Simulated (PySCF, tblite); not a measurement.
# C₃H₈O: changes of charge, electronic excitations, EPR parameters, part 1 of 2

Aim: compute the changes of charge, electronic excitations, EPR parameters of C₃H₈O (`CCCO`).

Computed with tblite 0.8.0 and PySCF 2.14.0 and routines of our own; the level stands in each step. Atoms count from 0.

**Experimental background.**

The rotational constants of the Aa conformer, in which both the CCCO chain and the hydroxyl group are anti, are $A = 26401.4765 \pm 0.0025$ MHz, $B = 3802.15318 \pm 0.00036$ MHz and $C = 3549.45833 \pm 0.00049$ MHz in the ground state, from a fit of rotational spectra with Watson's A-reduced Hamiltonian in representation I$^r$ [1]. They include zero-point vibrational averaging, which typically puts such constants below those of the equilibrium structure by roughly 1 %, far more than the fitted uncertainties.

The dipole moment of the same conformer was measured through the Stark effect in a supersonic expansion, with a cavity Fourier transform microwave spectrometer; the components are $|\mu_a| = 0.3589 \pm 0.0007$ D and $|\mu_b| = 1.2820 \pm 0.0013$ D, with $\mu_c$ zero, and the total is $1.3312 \pm 0.0013$ D [1]. For the Ga conformer, with a gauche chain, a total of $1.4145 \pm 0.0017$ D is quoted from earlier Stark work [1]. The difference of 0.083 D is one between conformers, so each total needs a calculation at its own geometry.

Sources

[1] "Electric Dipole Moments from Stark Effect in Supersonic Expansion: n-Propanol, n-Butanol, and n-Butyl Cyanide" (2023, doi:10.3390/molecules28041692)

This is context; the session makes no direct comparison.

### Step 1. The starting structure

12 atoms, charge 0, multiplicity 1; geometry from: start built from the parent or by distance geometry.

### Step 2. Geometry optimisation with GFN2-xTB

The job: settings as JSON, then the geometry in Å.

```
{"job": {"kind": "relax", "xc": "GFN2-xTB", "basis": "xTB"}, "charge": 0, "multiplicity": 1}
C     -1.501000     0.004400     0.092400
C     -0.147600     0.096700    -0.552300
C      0.975500    -0.267200     0.472200
O      2.225600    -0.176700    -0.185800
H     -1.727000    -1.002600     0.479200
H     -1.618100     0.707500     0.926700
H     -2.283800     0.270700    -0.651500
H     -0.067700    -0.581300    -1.383900
H      0.042200     1.088200    -0.929600
H      0.947500     0.427800     1.324200
H      0.820300    -1.280200     0.845900
H      2.336600     0.711300    -0.489500
```

The run is started by

```bash
$ OMP_NUM_THREADS=1 python redox_run.py task.json out
```

The driver reads the jobs from task.json and runs them one after another.

Standard output:

```text
step      E/eV     max force
  0    -396.06776    1.397
  1    -396.13169    0.525
  2    -396.13906    0.300
  3    -396.14510    0.260
  4    -396.15045    0.178
  5    -396.15302    0.148
  6    -396.15482    0.118
  7    -396.15620    0.102
  8    -396.15713    0.075
  9    -396.15769    0.061
 10    -396.15810    0.053
 11    -396.15842    0.047
 12    -396.15863    0.042
 13    -396.15875    0.027
 14    -396.15881    0.023
 15    -396.15887    0.023
 16    -396.15893    0.026
 17    -396.15900    0.024
 18    -396.15907    0.029
 19    -396.15915    0.026
 20    -396.15922    0.030
 21    -396.15927    0.024
 22    -396.15931    0.018
 23    -396.15935    0.018
 24    -396.15937    0.011
 25    -396.15938    0.009
```

The steps of the relaxation:

```
step  energy from step 0 (eV)  largest force (eV/Å)
   0                   0.0000                1.3974
   1                  -0.0639                0.5253
   2                  -0.0713                0.3002
   3                  -0.0773                0.2596
   4                  -0.0827                0.1784
   5                  -0.0853                0.1481
   6                  -0.0871                0.1177
   7                  -0.0884                0.1025
   8                  -0.0894                0.0750
   9                  -0.0899                0.0607
  10                  -0.0903                0.0535
  11                  -0.0907                0.0471
  12                  -0.0909                0.0424
  13                  -0.0910                0.0273
  14                  -0.0910                0.0228
  15                  -0.0911                0.0230
  16                  -0.0912                0.0260
  17                  -0.0912                0.0241
  18                  -0.0913                0.0292
  19                  -0.0914                0.0259
  20                  -0.0915                0.0297
  21                  -0.0915                0.0236
  22                  -0.0915                0.0184
  23                  -0.0916                0.0182
  24                  -0.0916                0.0110
  25                  -0.0916                0.0090
```

Distances of close pairs at the start and the end, largest changes first:

```
  bond  before (Å)  after (Å)  change (Å)
 C1–C2       1.563      1.529      -0.034
 C0–H6       1.112      1.087      -0.025
 C0–C1       1.502      1.523      +0.021
O3–H11       0.945      0.964      +0.019
 C1–H8       1.078      1.094      +0.017
 C1–H7       1.076      1.092      +0.016
 C0–H4       1.102      1.088      -0.015
 C0–H5       1.097      1.088      -0.009
```

The final coordinates are the input of the step that follows.

### Step 3. Harmonic vibrations with GFN2-xTB

The job: settings as JSON, then the geometry in Å.

```
{"job": {"kind": "ir", "xc": "GFN2-xTB", "basis": "xTB"}, "charge": 0, "multiplicity": 1}
C     -1.523220     0.008992     0.095767
C     -0.145559     0.097644    -0.546660
C      0.962555    -0.242678     0.450208
O      2.248131    -0.195065    -0.122631
H     -1.706389    -0.996804     0.466686
H     -1.599125     0.702059     0.931136
H     -2.295754     0.256442    -0.628075
H     -0.082390    -0.591356    -1.391197
H      0.016115     1.110393    -0.928478
H      0.902381     0.436244     1.314607
H      0.843055    -1.267145     0.810412
H      2.382595     0.679904    -0.503829
```

Standard output:

```text
mode    cm-1     km/mol
  1     111.3      2.85
  2     225.8      2.83
  3     272.0      3.78
  4     350.4    152.82
  5     455.0     14.92
  6     791.2      9.16
  7     903.0      6.01
  8     922.7      9.77
  9    1060.3    100.16
 10    1087.3      2.13
 11    1104.0     22.16
 12    1125.6      1.09
 13    1220.8      6.66
 14    1264.7      6.04
 15    1299.0      7.36
 16    1332.3     51.37
 17    1365.2     26.02
 18    1415.3      2.15
 19    1483.5      0.74
 20    1494.5      0.05
 21    1501.5      3.37
 22    1504.4      2.60
 23    2862.0     75.10
 24    2952.0     34.77
 25    2982.3     42.68
 26    2989.1     29.86
 27    3031.3     53.53
 28    3038.0     46.11
 29    3042.1     26.34
 30    3542.1      5.86
ZPE 279.500  H(298)-E 296.459  G(298)-E 206.653 kJ/mol  S 301.21 J/(mol K)
```

Which atoms move in the most intense modes:

```
cm⁻¹  km/mol                                 atoms
 350   152.8                              H11 79 %
1060   100.2  H10 20 %, O3 18 %, H11 16 %, C2 13 %
1332    51.4           H11 33 %, H10 19 %, H8 15 %
2862    75.1                               H9 93 %
2952    34.8                               H8 86 %
2982    42.7                              H10 89 %
3031    53.5                               H5 84 %
3038    46.1                      H4 65 %, H6 25 %
```

### Step 4. Geometry optimisation at PBE0-D3(BJ)/def2-SVP

The job, as its differences from that of step 3:

```diff
@@ -1,2 +1,2 @@
-{"job": {"kind": "ir", "xc": "GFN2-xTB", "basis": "xTB"}, "charge": 0, "multiplicity": 1}
+{"job": {"xc": "PBE0", "basis": "def2-SVP", "d3": "d3bj", "grid": 1, "kind": "geom"}, "charge": 0, "multiplicity": 1}
 C     -1.523220     0.008992     0.095767
```

Standard output:

```text
step   0  E = -193.98487155  max force = 0.016066
step   1  E = -193.98597384  max force = 0.002894
step   2  E = -193.98599290  max force = 0.000227
step   3  E = -193.98598914  max force = 0.000331
step   4  E = -193.98598831  max force = 0.000196
optimisation converged
```

Run time: 8.3 s. Hardware: 1 thread of Intel Xeon 6975P-C, shared host; peak memory 0.4 GiB.

Relaxation path:

```
step  energy from step 0 (eV)  largest force component (eV/Å)
   0                   0.0000                          0.8261
   1                  -0.0300                          0.1488
   2                  -0.0305                          0.0117
   3                  -0.0304                          0.0170
   4                  -0.0304                          0.0101
```

Distances of close pairs at the start and the end, largest changes first:

```
  bond  before (Å)  after (Å)  change (Å)
 C0–H4       1.088      1.102      +0.014
 C0–H5       1.088      1.102      +0.014
 C0–H6       1.087      1.100      +0.013
 C1–H8       1.094      1.106      +0.012
 C1–H7       1.092      1.103      +0.011
C2–H10       1.093      1.103      +0.010
 C2–H9       1.101      1.111      +0.010
 C1–C2       1.529      1.520      -0.009
```

The end geometry stands in the next job.

```
                         at the end point                 value
  point group (found at 0.08 Å tolerance)                    C1
rotational constants (GHz, main isotopes)  26.269, 3.789, 3.558
                        dipole moment (D)                  1.63
```

### Step 5. Harmonic vibrations (C₃H₈O): PBE0-D3(BJ)/def2-SVP

The job: settings as JSON, then the geometry in Å.

```
{"job": {"xc": "PBE0", "basis": "def2-SVP", "d3": "d3bj", "grid": 2, "kind": "hessian"}, "charge": 0, "multiplicity": 1}
C     -1.527663     0.003595     0.043450
C     -0.127105     0.087918    -0.540152
C      0.963426    -0.224110     0.472241
O      2.252331    -0.208735    -0.077791
H     -1.742513    -1.008695     0.421602
H     -1.656654     0.702858     0.885342
H     -2.294035     0.245480    -0.707397
H     -0.016443    -0.606730    -1.389488
H      0.046424     1.100992    -0.948416
H      0.875201     0.469254     1.335411
H      0.811890    -1.238764     0.876528
H      2.414724     0.674617    -0.424445
```

Standard output:

```text
coarse grid: 9304 points
cycle   1  E = -193.8787986597  dE =  2.164e-01  |g| = 6.035e-01  |ddm| = 3.172e+00
cycle   2  E = -193.8346419210  dE =  4.416e-02  |g| = 7.851e-01  |ddm| = 1.470e+00
cycle   3  E = -193.9522038830  dE = -1.176e-01  |g| = 5.868e-02  |ddm| = 9.212e-01
cycle   4  E = -193.9527870287  dE = -5.831e-04  |g| = 2.729e-02  |ddm| = 7.319e-02
cycle   5  E = -193.9529718533  dE = -1.848e-04  |g| = 3.259e-03  |ddm| = 2.870e-02
cycle   6  E = -193.9529741839  dE = -2.331e-06  |g| = 6.592e-04  |ddm| = 3.517e-03
final grid: 87808 points
cycle   7  E = -193.9859983359  dE = -2.000e-05  |g| = 8.046e-03  |ddm| = 2.122e-02
cycle   8  E = -193.9859880047  dE =  1.033e-05  |g| = 1.071e-02  |ddm| = 1.683e-02
cycle   9  E = -193.9860134470  dE = -2.544e-05  |g| = 7.455e-04  |ddm| = 9.769e-03
cycle  10  E = -193.9860135626  dE = -1.157e-07  |g| = 1.190e-04  |ddm| = 8.641e-04
cycle  11  E = -193.9860135655  dE = -2.838e-09  |g| = 2.209e-05  |ddm| = 1.186e-04
cycle  12  E = -193.9860135656  dE = -1.103e-10  |g| = 7.833e-06  |ddm| = 2.920e-05
cycle  13  E = -193.9860135656  dE = -1.330e-11  |g| = 1.492e-06  |ddm| = 7.424e-06
converged SCF energy = -193.9860135656

mode    cm-1
  1     140.2
  2     233.4
  3     262.5
  4     327.7
  5     472.5
  6     764.5
  7     886.4
  8     900.8
  9    1071.4
 10    1094.4
 11    1136.8
 12    1160.0
 13    1238.3
 14    1302.4
 15    1322.8
 16    1384.0
 17    1403.6
 18    1428.4
 19    1465.4
 20    1470.5
 21    1478.2
 22    1497.4
 23    2987.1
 24    3039.6
 25    3052.9
 26    3093.1
 27    3109.5
 28    3141.5
 29    3155.2
 30    3879.7
ZPE 286.507  H(298)-E 303.368  G(298)-E 213.854 kJ/mol  S 300.23 J/(mol K)
```

Run time: 86 s. Hardware: 1 thread of Intel Xeon 6975P-C, shared host; peak memory 1.4 GiB.

Zero-point energy 286.51 kJ/mol (xTB gave 279.50).

### Step 6. Single point (C3H8O): wB97X-D3(BJ)/ma-def2-TZVP

Geometry: PBE0-D3(BJ)/def2-SVP.

The job, as its differences from that of step 5:

```diff
@@ -1,2 +1,2 @@
-{"job": {"xc": "PBE0", "basis": "def2-SVP", "d3": "d3bj", "grid": 2, "kind": "hessian"}, "charge": 0, "multiplicity": 1}
+{"job": {"kind": "sp", "xc": "wB97X", "basis": "ma-def2-TZVP", "d3": "d3bj", "grid": 2}, "charge": 0, "multiplicity": 1}
 C     -1.527663     0.003595     0.043450
```

Standard output:

```text
coarse grid: 9304 points
cycle   1  E = -194.4599450801  dE =  3.705e-01  |g| = 5.780e-01  |ddm| = 2.183e+00
cycle   2  E = -194.4641988962  dE = -4.254e-03  |g| = 6.065e-01  |ddm| = 1.113e+00
cycle   3  E = -194.5231758560  dE = -5.898e-02  |g| = 3.961e-02  |ddm| = 5.196e-01
cycle   4  E = -194.5234984952  dE = -3.226e-04  |g| = 1.431e-02  |ddm| = 4.424e-02
cycle   5  E = -194.5235473439  dE = -4.885e-05  |g| = 4.366e-03  |ddm| = 1.687e-02
cycle   6  E = -194.5235521943  dE = -4.850e-06  |g| = 5.544e-04  |ddm| = 5.091e-03
final grid: 87808 points
cycle   7  E = -194.5153647158  dE = -4.375e-05  |g| = 4.079e-03  |ddm| = 3.437e-02
cycle   8  E = -194.5153653308  dE = -6.150e-07  |g| = 3.841e-03  |ddm| = 5.431e-03
cycle   9  E = -194.5153678424  dE = -2.512e-06  |g| = 3.996e-04  |ddm| = 2.548e-03
cycle  10  E = -194.5153678706  dE = -2.818e-08  |g| = 1.829e-04  |ddm| = 4.946e-04
cycle  11  E = -194.5153678784  dE = -7.829e-09  |g| = 2.181e-05  |ddm| = 2.219e-04
converged SCF energy = -194.5153678784
```

Wall time 6.8 s (1 thread of Intel Xeon 6975P-C, shared host); peak memory 0.63 GiB.

Orbitals, density, ELF and potential are computed afterwards from the orbital file.

Frontier orbitals at wB97X/ma-def2-TZVP, with the share of their density that lies nearest to each atom:

```
orbital  energy (eV)                                        lies on
   HOMO       -10.40        O3 57 %; H9 12 %; C1, C2 about 9 % each
   LUMO         1.23  H11 21 %; H6, H8, H9 about 14 % each; H5 11 %
```

ELF in a plane through or near 5 of the atoms.

Ten even steps from ' ' (0.00) to '@' (1.00):
```
                                                        
                                                        
                                                        
                                                        
                    ..::..                              
                  ..==++==::      ..--::..              
        ..--::..  ::**##**==    ..==##**==..            
      ..==**##**----====++--    --**%%##++..            
      ::++##%%%%##++::==--==....==**%%##++..            
      ..==##%%**++%%::..%%%%****##::..++++--..          
        ::++##--::##==**@@**::**@@==--@@@@%%##--        
          --**%%%%++..::++::++::##**%%@@@@@@@@**..      
          ::++####--  ..++++--====--##@@@@@@@@**..      
          ..::==--    ..++****==..  --@@@@@@@@--        
                        --====::      ++%%##==          
                        ......                          
                                                        
                                                        
                                                        
                                                        
```
The map spans 10.0 Å across and 7.8 Å up, centred on the molecule. Atoms in the plane (x, y in Å): C0 (1.5, 0.1), C1 (0.1, -0.5), C2 (-1.0, 0.5), O3 (-2.2, 0.0), H6 (2.3, -0.7).

log10 of the density (e/Å³) in the same plane.

Values, 10 rows by 14 columns:
```
-4.0 -4.0 -4.0 -4.0 -4.0 -4.0 -4.0 -4.0 -4.0 -4.0 -4.0 -4.0 -4.0 -4.0
-4.0 -4.0 -4.0 -4.0 -3.5 -2.9 -2.9 -3.2 -3.5 -3.5 -3.7 -4.0 -4.0 -4.0
-4.0 -4.0 -3.5 -3.1 -2.5 -1.7 -1.7 -2.3 -2.5 -2.3 -2.6 -3.2 -4.0 -4.0
-4.0 -3.2 -2.3 -1.6 -1.2 -0.4 -0.4 -1.3 -1.2 -0.8 -1.3 -2.3 -3.3 -4.0
-3.9 -2.7 -1.5 -0.4  0.0  0.6  0.1 -0.6 -0.3  0.1 -0.6 -1.8 -2.9 -4.0
-3.9 -2.7 -1.3  0.2  0.8 -0.1  0.2  0.6  0.2  0.4 -0.1 -1.2 -2.5 -3.7
-4.0 -3.1 -1.8 -0.6 -0.3 -1.0 -0.2  0.3 -0.4 -0.4 -0.1 -1.3 -2.5 -3.7
-4.0 -4.0 -2.9 -2.1 -1.9 -1.9 -1.1 -0.9 -1.5 -1.8 -1.7 -2.2 -3.1 -4.0
-4.0 -4.0 -4.0 -3.6 -3.4 -2.9 -2.4 -2.3 -2.7 -3.2 -3.3 -3.6 -4.0 -4.0
-4.0 -4.0 -4.0 -4.0 -4.0 -3.9 -3.5 -3.5 -3.8 -4.0 -4.0 -4.0 -4.0 -4.0
```
The map spans 10.0 Å across and 7.8 Å up, centred on the molecule. Atoms in the plane (x, y in Å): C0 (1.5, 0.1), C1 (0.1, -0.5), C2 (-1.0, 0.5), O3 (-2.2, 0.0), H6 (2.3, -0.7).

On the surface of density 0.002 e/bohr³ the electrostatic potential runs, from the 1st to the 99th percentile, from -1.62 V near O3 to 2.07 V near H11.

### Step 7. Single point (C₃H₈O+ (doublet)): wB97X-D3(BJ)/ma-def2-TZVP

Geometry: PBE0-D3(BJ)/def2-SVP, that of another charge or spin state.

The job, as its differences from that of step 6:

```diff
@@ -1,2 +1,2 @@
-{"job": {"kind": "sp", "xc": "wB97X", "basis": "ma-def2-TZVP", "d3": "d3bj", "grid": 2}, "charge": 0, "multiplicity": 1}
+{"job": {"kind": "sp", "xc": "wB97X", "basis": "ma-def2-TZVP", "d3": "d3bj", "grid": 2}, "charge": 1, "multiplicity": 2}
 C     -1.527663     0.003595     0.043450
```

Standard output:

```text
final grid: 87808 points
cycle   1  E = -194.0589589224  dE = -2.061e-03  |g| = 4.588e-01  |ddm| = 5.438e-01
cycle   2  E = -194.0269564179  dE =  3.200e-02  |g| = 5.418e-01  |ddm| = 4.746e-01
cycle   3  E = -194.1283211559  dE = -1.014e-01  |g| = 4.363e-02  |ddm| = 3.034e-01
cycle   4  E = -194.1293193915  dE = -9.982e-04  |g| = 1.464e-02  |ddm| = 3.367e-02
cycle   5  E = -194.1295485062  dE = -2.291e-04  |g| = 6.418e-03  |ddm| = 1.977e-02
cycle   6  E = -194.1296357468  dE = -8.724e-05  |g| = 3.922e-03  |ddm| = 1.282e-02
cycle   7  E = -194.1296765335  dE = -4.079e-05  |g| = 2.071e-03  |ddm| = 9.701e-03
cycle   8  E = -194.1296931759  dE = -1.664e-05  |g| = 9.176e-04  |ddm| = 7.639e-03
cycle   9  E = -194.1296965779  dE = -3.402e-06  |g| = 4.067e-04  |ddm| = 3.104e-03
cycle  10  E = -194.1296977750  dE = -1.197e-06  |g| = 1.943e-04  |ddm| = 2.055e-03
cycle  11  E = -194.1296980491  dE = -2.741e-07  |g| = 1.292e-04  |ddm| = 7.643e-04
cycle  12  E = -194.1296981800  dE = -1.309e-07  |g| = 9.861e-05  |ddm| = 5.139e-04
cycle  13  E = -194.1296982836  dE = -1.036e-07  |g| = 6.727e-05  |ddm| = 6.743e-04
cycle  14  E = -194.1296983110  dE = -2.736e-08  |g| = 3.922e-05  |ddm| = 2.945e-04
cycle  15  E = -194.1296983252  dE = -1.425e-08  |g| = 2.337e-05  |ddm| = 2.733e-04
cycle  16  E = -194.1296983288  dE = -3.639e-09  |g| = 1.436e-05  |ddm| = 1.266e-04
converged SCF energy = -194.1296983288
```

Run time: 14 s. Hardware: 1 thread of Intel Xeon 6975P-C, shared host; peak memory 0.71 GiB.

### Step 8. Relaxing the molecule with GFN2-xTB

This step treats C₃H₈O+ (doublet), labelled `CCC[OH+]` (the label fixes atoms and charge, not where charge and spin sit).

The job: settings as JSON, then the geometry in Å.

```
{"job": {"kind": "relax", "xc": "GFN2-xTB", "basis": "xTB"}, "charge": 1, "multiplicity": 2}
C     -1.511400    -0.002500     0.038200
C     -0.137800     0.096600    -0.563200
C      0.980900    -0.231700     0.475400
O      2.249800    -0.194100    -0.098400
H     -1.745700    -1.012500     0.432900
H     -1.667700     0.701100     0.876600
H     -2.293600     0.251300    -0.718400
H     -0.005000    -0.597700    -1.384500
H      0.055400     1.094200    -0.949600
H      0.865800     0.466600     1.340700
H      0.805000    -1.242700     0.869700
H      2.406300     0.667900    -0.424600
```

Standard output:

```text
step      E/eV     max force
  0    -381.73351    2.501
  1    -381.83635    0.905
  2    -381.86670    0.480
  3    -381.89753    0.350
  4    -381.90863    0.351
  5    -381.91602    0.218
  6    -381.92026    0.212
  7    -381.92525    0.167
  8    -381.92820    0.144
  9    -381.93019    0.124
 10    -381.93185    0.129
 11    -381.93412    0.154
 12    -381.93675    0.164
 13    -381.93905    0.133
 14    -381.94082    0.103
 15    -381.94278    0.137
 16    -381.94497    0.157
 17    -381.94712    0.157
 18    -381.94925    0.139
 19    -381.95169    0.149
 20    -381.95459    0.167
 21    -381.95755    0.125
 22    -381.96004    0.131
 23    -381.96188    0.153
 24    -381.96155    0.341
 25    -381.96457    0.106
 26    -381.96543    0.092
 27    -381.96685    0.076
 28    -381.96748    0.066
 29    -381.96826    0.068
 30    -381.96854    0.039
 31    -381.96869    0.027
 32    -381.96881    0.033
 33    -381.96894    0.030
 34    -381.96902    0.027
 35    -381.96908    0.022
 36    -381.96914    0.021
 37    -381.96922    0.023
 38    -381.96930    0.020
 39    -381.96935    0.021
 40    -381.96940    0.022
 41    -381.96944    0.021
 42    -381.96949    0.016
 43    -381.96952    0.015
 44    -381.96954    0.015
 45    -381.96957    0.015
 46    -381.96961    0.018
 47    -381.96964    0.014
 48    -381.96966    0.013
 49    -381.96967    0.012
 50    -381.96969    0.011
 51    -381.96971    0.014
 52    -381.96973    0.010
 53    -381.96974    0.009
```

Step by step: (not every step is listed)

```
step  energy from step 0 (eV)  largest force (eV/Å)
   0                   0.0000                2.5007
   1                  -0.1028                0.9047
   2                  -0.1332                0.4799
   3                  -0.1640                0.3496
   4                  -0.1751                0.3507
   5                  -0.1825                0.2183
   6                  -0.1867                0.2116
   7                  -0.1917                0.1673
   8                  -0.1947                0.1442
  12                  -0.2032                0.1638
  16                  -0.2115                0.1575
  20                  -0.2211                0.1669
  24                  -0.2280                0.3406
  28                  -0.2340                0.0661
  32                  -0.2353                0.0328
  36                  -0.2356                0.0214
  40                  -0.2359                0.0220
  44                  -0.2360                0.0146
  48                  -0.2361                0.0127
  49                  -0.2362                0.0119
  50                  -0.2362                0.0114
  51                  -0.2362                0.0141
  52                  -0.2362                0.0104
  53                  -0.2362                0.0094
```

Close pairs (by a distance rule), those that changed most:

```
  bond  before (Å)  after (Å)  change (Å)
 C1–C2       1.561      1.505      -0.057
O3–H11       0.935      0.972      +0.037
 C2–O3       1.393      1.361      -0.032
 C0–H6       1.117      1.090      -0.028
 C1–H7       1.084      1.107      +0.023
 C0–H4       1.109      1.088      -0.021
 C1–H8       1.087      1.101      +0.014
C2–H10       1.099      1.113      +0.013
```

The final coordinates are the input of the step that follows.

(Continued in part 2 of 2.)
